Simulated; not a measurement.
**AlSiH (triplet): correlated methods under varied settings at angle Al2–Si1–H3 = 107.6°**

Aim: run AlSiH (triplet) at one geometry under a spread of methods and options, and see what each costs and gives.

Computed with an electronic-structure code, Gaussian basis. Level: the settings change from run to run.

11 further runs of the same task are left out: 1 for a mislabelled method, 10 that didn't finish.

## (1) What is computed

The geometry derives from a PBE0/def2-TZVP stationary point (not a proven minimum). One angle is set to the value named; bond lengths are kept.

3 atoms, charge 0, spin multiplicity 3.

Atoms are counted from 1 here; the program's logs count them from 0.

Bond lengths: Si1–Al2 2.390 Å, Si1–H3 1.598 Å. Angles: Al2–Si1–H3 107.6°.

## (2) CISD/6-31G*

in.yaml

```yaml
crystal:
  periodic: [false, false, false]
  atoms:
    - {symbol: Si, position_ang: [0.000000, 0.449787, 1.049512]}
    - {symbol: Al, position_ang: [0.000000, -0.544262, -1.124411]}
    - {symbol: H, position_ang: [0.000000, 2.036379, 0.855469]}
basis:
  gaussian: {orbitals: "6-31G*"}
magnetization: {spin_polarized: false, initial_magnetization: 2}
correlation: {active_space: {ras: {orbitals: [3, 2, 25], electrons: 8, max_holes: 2, max_particles: 2}, fixed_orbitals: true}}
```

Command:

```sh
dft run in.yaml --threads 1 --pin off --events-out ev --progress --plain --max-ram 2393MiB
```

The log of the run:

```text
Functional definition: HF
  name "HF"
  cite "Fock, Z. Phys. 61, 126 (1930) doi:10.1007/BF01340294"
  parent pbe
  exchange = exact_x
  correlation = 0
362 factors; integrals over basis functions are off by at most 1.0e-3 eV
mean field evaluation 1: about -14457.1335 eV, gradient 6.8e0 eV
mean field evaluation 2: about -14457.1474 eV, gradient 6.9e0 eV
mean field evaluation 4: about -14457.6731 eV, gradient 1.3e0 eV
mean field evaluation 8: about -14457.7464 eV, gradient 3.8e-1 eV
mean field evaluation 16: about -14457.7785 eV, gradient 2.3e-6 eV
mean field -14457.77851751 eV, -531.3135606842 hartree, gradient 4.4e-6 eV, S^2 2.000000; 2 other end points of the search recorded, 0 dependent functions left out
reference -14457.77851751 eV, -531.3135606842 hartree; 15, 13 occupied and 25, 27 virtual orbitals, 362 factors
state -14461.33895071 eV, -531.4444041911 hartree
Total energy: -14461.33895071 eV, -531.4444041911 hartree
```

It took 0.93 s on 1 thread of Arm Neoverse V1, shared host.

From the report: 27,088 determinants.

## (3) CCSDT(Q) on UHF/6-31G

in.yaml

```yaml
crystal:
  periodic: [false, false, false]
  atoms:
    - {symbol: Si, position_ang: [0.000000, 0.449787, 1.049512]}
    - {symbol: Al, position_ang: [0.000000, -0.544262, -1.124411]}
    - {symbol: H, position_ang: [0.000000, 2.036379, 0.855469]}
basis:
  gaussian: {orbitals: 6-31G}
magnetization: {spin_polarized: true, initial_magnetization: 2}
correlation: {method: ccsdt_q, electrons: outside_noble_gas}
scf: {lower_state_search: off}
```

Same command.

The log of the run:

```text
Functional definition: HF
  name "HF"
  cite "Fock, Z. Phys. 61, 126 (1930) doi:10.1007/BF01340294"
  parent pbe
  exchange = exact_x
  correlation = 0
these checks for a lower state are left out or cut short: stability, starts, cluster_reference, orbital_swaps, neighbouring_geometries, increment
559 factors; integrals over basis functions are off by at most 1.6e-7 eV
mean field evaluation 1: about -14456.4359 eV, gradient 6.1e0 eV
mean field evaluation 2: about -14456.4385 eV, gradient 6.1e0 eV
mean field evaluation 4: about -14457.1400 eV, gradient 1.3e0 eV
mean field evaluation 8: about -14457.2940 eV, gradient 1.7e-1 eV
mean field evaluation 16: about -14457.2981 eV, gradient 1.8e-6 eV
mean field -14457.29808380 eV, -531.2959050709 hartree, gradient 1.8e-6 eV, S^2 2.176462; 0 other end points of the search recorded, 0 dependent functions left out
10 core orbitals not correlated: weight in the atoms' cores, before any rotation towards them, 1.000 or more for the frozen orbitals, at most 0.000 for the correlated occupied ones
reference -14457.29808380 eV, -531.2959050709 hartree; 5, 3 occupied and 13, 15 virtual orbitals, 559 factors
second order -1.51840101 eV of doubles, -0.00000000 eV of singles
cycle   1  -1.93670031 eV  change   -4.2e-1 eV  update   8.7e-2
cycle   2  -2.27519353 eV  change   -3.4e-1 eV  update   5.3e-2
cycle   3  -2.35036840 eV  change   -7.5e-2 eV  update   3.1e-2
cycle   4  -2.39495043 eV  change   -4.5e-2 eV  update   2.1e-2
cycle   5  -2.41227504 eV  change   -1.7e-2 eV  update   1.1e-2
cycle   6  -2.41745017 eV  change   -5.2e-3 eV  update   5.9e-3
cycle   7  -2.41865923 eV  change   -1.2e-3 eV  update   3.4e-3
cycle   8  -2.42068224 eV  change   -2.0e-3 eV  update   1.9e-3
cycle   9  -2.42116357 eV  change   -4.8e-4 eV  update   1.3e-3
cycle  10  -2.42104641 eV  change    1.2e-4 eV  update   7.6e-4
cycle  11  -2.42130533 eV  change   -2.6e-4 eV  update   4.4e-4
cycle  12  -2.42143869 eV  change   -1.3e-4 eV  update   2.2e-4
cycle  13  -2.42150699 eV  change   -6.8e-5 eV  update   1.2e-4
cycle  14  -2.42144236 eV  change    6.5e-5 eV  update   5.8e-5
cycle  15  -2.42140693 eV  change    3.5e-5 eV  update   2.6e-5
cycle  16  -2.42140675 eV  change    1.8e-7 eV  update   1.3e-5
cycle  17  -2.42141407 eV  change   -7.3e-6 eV  update   7.9e-6
cycle  18  -2.42141770 eV  change   -3.6e-6 eV  update   4.3e-6
cycle  19  -2.42141679 eV  change    9.1e-7 eV  update   2.6e-6
cycle  20  -2.42141499 eV  change    1.8e-6 eV  update   1.6e-6
cycle  21  -2.42141486 eV  change    1.3e-7 eV  update   9.3e-7
perturbative correction -0.00533808 eV, -0.0001961709 hartree
Total energy: -14459.72483674 eV, -531.3850865965 hartree
Checks for a lower state left out: stability, starts, cluster_reference, orbital_swaps, neighbouring_geometries, increment
```

Run time: 2.1 s. Hardware: 1 thread of Arm Neoverse V1, shared host.

From the report: ⟨S²⟩ of the determinant 2.176 (pure triplet: 2.00); correlation -2.4268 eV; T1 0.060; largest double amplitude 0.09.

## (4) CCSD/6-31G*

in.yaml

```yaml
crystal:
  periodic: [false, false, false]
  atoms:
    - {symbol: Si, position_ang: [0.000000, 0.449787, 1.049512]}
    - {symbol: Al, position_ang: [0.000000, -0.544262, -1.124411]}
    - {symbol: H, position_ang: [0.000000, 2.036379, 0.855469]}
basis:
  gaussian: {orbitals: "6-31G*"}
magnetization: {spin_polarized: false, initial_magnetization: 2}
hamiltonian: {xc: {name: r2SCAN}}
correlation: {method: ccsd, electrons: outside_noble_gas}
accuracy: high
```

Same command.

The log of the run:

```text
Functional definition: r2SCAN
  name "r2SCAN"
  cite "Furness, Kaplan, Ning, Perdew & Sun, J. Phys. Chem. Lett. 11, 8208 (2020) doi:10.1021/acs.jpclett.0c02405"
  cite "Furness, Kaplan, Ning, Perdew & Sun, J. Phys. Chem. Lett. 11, 9248 (2020) doi:10.1021/acs.jpclett.0c03077"
  parent r2scan
  parameter k0 = 0.174
  parameter k1 = 0.065
  parameter a1 = 4.9479
  exchange = r2scan_x(k0 = k0, k1 = k1, a1 = a1)
  correlation = r2scan_c
720 factors; integrals over basis functions are off by at most 3.2e-9 eV
mean field evaluation 1: about -14484.2941 eV, gradient 1.2e1 eV
mean field evaluation 2: about -14484.2891 eV, gradient 1.2e1 eV
mean field evaluation 4: about -14485.4497 eV, gradient 2.9e0 eV
mean field evaluation 8: about -14485.5088 eV, gradient 2.4e-1 eV
mean field evaluation 16: about -14485.5100 eV, gradient 2.5e-4 eV
mean field evaluation 32: about -14485.4952 eV, gradient 5.4e-1 eV
mean field -14485.51003095 eV, -532.3326750060 hartree, gradient 1.1e-8 eV, S^2 2.000000; 3 other end points of the search recorded, 0 dependent functions left out
mean field evaluation 64: about -14457.9965 eV, gradient 4.8e-1 eV
10 core orbitals not correlated: weight in the atoms' cores, before any rotation towards them, 1.000 or more for the frozen orbitals, at most 0.000 for the correlated occupied ones
reference -14457.41317221 eV, -531.3001344922 hartree; 5, 3 occupied and 25, 27 virtual orbitals, 720 factors
second order -3.18789879 eV of doubles, -0.22976198 eV of singles
cycle   1  -3.83747744 eV  change   -4.2e-1 eV  update   8.0e-2
cycle   2  -4.04335540 eV  change   -2.1e-1 eV  update   3.3e-2
cycle   3  -4.09541110 eV  change   -5.2e-2 eV  update   1.5e-2
cycle   4  -4.09934615 eV  change   -3.9e-3 eV  update   6.6e-3
cycle   5  -4.10147556 eV  change   -2.1e-3 eV  update   3.8e-3
cycle   6  -4.10161931 eV  change   -1.4e-4 eV  update   2.3e-3
cycle   7  -4.10248830 eV  change   -8.7e-4 eV  update   1.1e-3
cycle   8  -4.10282089 eV  change   -3.3e-4 eV  update   4.2e-4
cycle   9  -4.10277547 eV  change    4.5e-5 eV  update   2.0e-4
cycle  10  -4.10280606 eV  change   -3.1e-5 eV  update   1.0e-4
cycle  11  -4.10281432 eV  change   -8.3e-6 eV  update   5.9e-5
cycle  12  -4.10283038 eV  change   -1.6e-5 eV  update   2.9e-5
cycle  13  -4.10282023 eV  change    1.0e-5 eV  update   1.3e-5
cycle  14  -4.10281563 eV  change    4.6e-6 eV  update   5.8e-6
cycle  15  -4.10281424 eV  change    1.4e-6 eV  update   2.5e-6
cycle  16  -4.10281431 eV  change   -6.7e-8 eV  update   1.3e-6
cycle  17  -4.10281467 eV  change   -3.6e-7 eV  update   6.1e-7
cycle  18  -4.10281453 eV  change    1.5e-7 eV  update   2.9e-7
cycle  19  -4.10281450 eV  change    2.7e-8 eV  update   1.3e-7
cycle  20  -4.10281456 eV  change   -6.1e-8 eV  update   6.1e-8
cycle  21  -4.10281456 eV  change    3.9e-9 eV  update   4.2e-8
cycle  22  -4.10281455 eV  change    3.6e-9 eV  update   3.3e-8
cycle  23  -4.10281425 eV  change    3.0e-7 eV  update   1.3e-7
cycle  24  -4.10281423 eV  change    2.9e-8 eV  update   5.4e-8
cycle  25  -4.10281420 eV  change    2.9e-8 eV  update   2.5e-8
cycle  26  -4.10281419 eV  change    8.9e-9 eV  update   1.3e-8
cycle  27  -4.10281419 eV  change    2.9e-9 eV  update   7.2e-9
cycle  28  -4.10281418 eV  change   4.6e-10 eV  update   4.0e-9
cycle  29  -4.10281419 eV  change  -5.4e-10 eV  update   2.1e-9
cycle  30  -4.10281419 eV  change   1.6e-10 eV  update   1.0e-9
Total energy: -14461.51598640 eV, -531.4509101325 hartree
```

Run time: 11 s. Hardware: 1 thread of Arm Neoverse V1, shared host.

From the report: correlation -4.1028 eV; T1 0.034; largest double amplitude 0.09. The orbitals are Kohn-Sham ones, so correlation energy and T1 don't compare with those on Hartree-Fock orbitals.

## (5) CCSD(T) on UHF/def2-mTZVP

in.yaml

```yaml
crystal:
  periodic: [false, false, false]
  atoms:
    - {symbol: Si, position_ang: [0.000000, 0.449787, 1.049512]}
    - {symbol: Al, position_ang: [0.000000, -0.544262, -1.124411]}
    - {symbol: H, position_ang: [0.000000, 2.036379, 0.855469]}
basis:
  gaussian: {orbitals: def2-mTZVP}
magnetization: {spin_polarized: true, initial_magnetization: 2}
correlation: {method: ccsd_t, electrons: all}
output: {forces: true}
```

Same command.

The log of the run:

```text
Functional definition: HF
  name "HF"
  cite "Fock, Z. Phys. 61, 126 (1930) doi:10.1007/BF01340294"
  parent pbe
  exchange = exact_x
  correlation = 0
410 factors; integrals over basis functions are off by at most 7.5e-4 eV
mean field evaluation 1: about -14457.7561 eV, gradient 7.1e0 eV
mean field evaluation 2: about -14457.8150 eV, gradient 7.2e0 eV
mean field evaluation 4: about -14458.6755 eV, gradient 1.4e0 eV
mean field evaluation 8: about -14458.8080 eV, gradient 4.3e-1 eV
mean field evaluation 16: about -14458.8425 eV, gradient 9.0e-6 eV
mean field evaluation 32: about -14458.8414 eV, gradient 1.0e-1 eV
mean field evaluation 64: about -14457.0032 eV, gradient 1.2e-1 eV
mean field evaluation 96: about -14456.8938 eV, gradient 3.4e-1 eV
mean field evaluation 128: about -14456.9592 eV, gradient 2.3e-3 eV
mean field evaluation 160: about -14456.7538 eV, gradient 2.5e-1 eV
mean field evaluation 192: about -14455.6623 eV, gradient 5.3e-3 eV
mean field -14458.84249875 eV, -531.3526612735 hartree, gradient 9.0e-6 eV, S^2 2.197908; 10 other end points of the search recorded, 0 dependent functions left out
determinant -14458.84249875 eV, -531.3526612735 hartree, with singles and doubles -14465.23450574 eV, -531.5875631979 hartree
determinant -14457.00441629 eV, -531.2851129889 hartree, with singles and doubles -14463.23351949 eV, -531.5140283095 hartree
determinant -14456.95919307 eV, -531.2834510665 hartree, with singles and doubles -14463.19836251 eV, -531.5127363144 hartree
determinant -14456.90407858 eV, -531.2814256463 hartree, with singles and doubles -14463.17152583 eV, -531.5117500846 hartree
determinant -14456.76360997 eV, -531.2762635200 hartree, with singles and doubles -14462.89818862 eV, -531.5017051271 hartree
determinant -14456.51170953 eV, -531.2670063496 hartree, with singles and doubles -14462.32031002 eV, -531.4804684805 hartree
determinant -14456.48639205 eV, -531.2660759493 hartree, with singles and doubles -14462.77120443 eV, -531.4970385444 hartree
reference -14458.84249875 eV, -531.3526612735 hartree; 15, 13 occupied and 32, 34 virtual orbitals, 410 factors
second order -5.42577170 eV of doubles, -0.00000000 eV of singles
cycle   1  -6.39029611 eV  change    1.7e-3 eV  update   3.0e-3
cycle   2  -6.39133978 eV  change   -1.0e-3 eV  update   2.2e-3
cycle   3  -6.39138923 eV  change   -4.9e-5 eV  update   1.1e-3
cycle   4  -6.39157104 eV  change   -1.8e-4 eV  update   6.3e-4
cycle   5  -6.39273623 eV  change   -1.2e-3 eV  update   2.8e-4
cycle   6  -6.39310194 eV  change   -3.7e-4 eV  update   1.3e-4
cycle   7  -6.39312221 eV  change   -2.0e-5 eV  update   6.7e-5
cycle   8  -6.39308683 eV  change    3.5e-5 eV  update   3.6e-5
cycle   9  -6.39306245 eV  change    2.4e-5 eV  update   2.1e-5
cycle  10  -6.39306948 eV  change   -7.0e-6 eV  update   1.0e-5
cycle  11  -6.39306886 eV  change    6.2e-7 eV  update   4.1e-6
cycle  12  -6.39306570 eV  change    3.2e-6 eV  update   1.8e-6
cycle  13  -6.39306440 eV  change    1.3e-6 eV  update   9.4e-7
cycle  14  -6.39306420 eV  change    2.0e-7 eV  update   4.8e-7
cycle  15  -6.39306425 eV  change   -4.9e-8 eV  update   2.5e-7
perturbative correction -0.19693551 eV, -0.0072372464 hartree
the calculation of the forces begins
Total energy: -14465.43249850 eV, -531.5948392976 hartree
Atom 0 at     0.000000     0.449787     1.049512 Å, force    -0.000000     1.027323     0.413844 eV/Å
Atom 1 at     0.000000    -0.544262    -1.124411 Å, force    -0.000000    -0.162140    -0.456074 eV/Å
Atom 2 at     0.000000     2.036379     0.855469 Å, force     0.000000    -0.865182     0.042230 eV/Å
Dipole moment:     0.000000    -0.160233    -0.297099 e Å
```

It took 29 s on 1 thread of Arm Neoverse V1, shared host; peak memory 0.25 GiB.

From the report: ⟨S²⟩ of the determinant 2.198 (pure triplet: 2.00); correlation -6.5900 eV; T1 0.032; largest double amplitude 0.07.

## (6) The runs in one table

Where basis and cores are those of an earlier FCI/6-31G run (-14459.7255 eV), and the state is the same kind, the miss against it is given.

```tsv
level	correlated	functions	energy (eV)	from FCI (meV)	time
CISD/6-31G*	outside noble gas	40	-14461.3390		0.93 s
CCSDT(Q) on UHF/6-31G	outside noble gas	28	-14459.7248	0.7	2.1 s
CCSD/6-31G* (on r2SCAN orbitals)	outside noble gas	40	-14461.5160		11 s
CCSD(T) on UHF/def2-mTZVP	all	47	-14465.4325		29 s
```

## (7) What came out

```
quantity                            value
    runs                                4
quickest              CISD/6-31G*, 0.93 s
 slowest  CCSD(T) on UHF/def2-mTZVP, 29 s
```

What this shows: Total energies in different bases, with other cores or another treatment of relativity can't be set against each other. CCSD(T) on UHF/def2-mTZVP took 31 times as long as CISD/6-31G*; the jobs differ in more than the method.
